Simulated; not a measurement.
**Data sheet: SnS$_{2}$ (DFT)**

SnS2:
```
SnS2
1.0
    3.63224     0.00000     0.00000
   -1.81612     3.14561     0.00000
    0.00000     0.00000     5.70059
Sn S
1 2
Direct
  0.00000   0.00000   0.00000
  0.33333   0.66667   0.25735
  0.66667   0.33333   0.74265
```

Space group P-3m1 (No. 164), CdI2 type; conventional cell a = 3.6322 Å, b = 3.6322 Å, c = 5.7006 Å, α = 90.00°, β = 90.00°, γ = 120.00°.

Method: the unnamed program at the LDA level (PAW). Structure relaxed to zero pressure with the same functional. Other levels are named where they apply.

**Cell and energy**

```
Property                                                      Result
-----------------------------------------------------  -------------
Volume per atom                                             21.71 Å³
Density                                                   4.66 g/cm³
Formation energy from the elements (no fitted shifts)  -0.43 eV/atom
```

**Electronic structure**

```
Item                                                                                                                          Result
----------------------------------------  ------------------------------------------------------------------------------------------
Band gap                                                                                                          1.02 eV (indirect)
Valence-band maximum                                                                         on the K–Γ line, 86 % of the way from K
Conduction-band minimum                   off the standard path, at k = (0.000, 0.443, 0.323) in fractions of the reciprocal vectors
Smallest direct gap on the standard path                                                                                     1.57 eV
Electron effective mass                                                                       0.22, 0.36, 0.72 mₑ (principal values)
Hole effective mass                                                                             0.22, 3.9, 7.1 mₑ (principal values)
```

**Mechanics**

```
Quantity                                                                                                      Value
--------------------------------------------  ---------------------------------------------------------------------
Bulk modulus (Birch–Murnaghan fit)                                                                         27.5 GPa
Pressure derivative B′                                                                                         12.9
Elastic constants (relaxed ions, GPa)         C11 = 134, C12 = 37.1, C13 = 16.7, C14 = -1.0, C33 = 29.7, C44 = 11.5
Mechanical stability                                                         stable (all eigenvalues of C positive)
Hill bulk and shear moduli                                                                        38.2 and 23.6 GPa
Young's modulus                                                                                            58.7 GPa
Poisson's ratio                                                                                                0.24
Debye temperature from the elastic constants                                                                  266 K
```

**Phonons**

```
Property                                                             Value
--------------------------------------------------  ----------------------
Highest zone-centre frequency (without LO–TO term)               336 cm^-1
Zone-centre stability                               no imaginary mode at Γ
```

Measured values beside these (the calculation is for a static lattice, so differences also hold thermal and zero-point effects unless the basis says static lattice):

```tsv
quantity	measured	LDA	basis and source
gap (eV)	2.18	1.02 (no spin–orbit coupling)	indirect; temperature not stated; as given in Joseph M. Gonzalez, Ivan I. Oleynik, Physical review. B. (2016), arXiv:1609.04381
a (Å)	3.646	3.632	room temperature; as given in arXiv:1803.05430
c (Å)	5.893	5.701	room temperature; as given in arXiv:1803.05430
ΔH_f (eV/atom)	-0.53	-0.43	room temperature; 298 K; as given in Yubo Zhang, Daniil A. Kitchaev, Julia Yang et al., npj Computational Materials (2018), doi:10.1038/s41524-018-0065-z
```

Symmetry was held in the LDA relaxation. A crystal of weakly bound layers computed without a dispersion correction: the cell and the soft elastic constants depend strongly on that. The references are the lowest solids computed at this level, not always the standard phases. Scalar-relativistic: spin–orbit coupling is off unless named, which matters more the heavier the elements.

Potentials: the later of the program's two PAW sets.
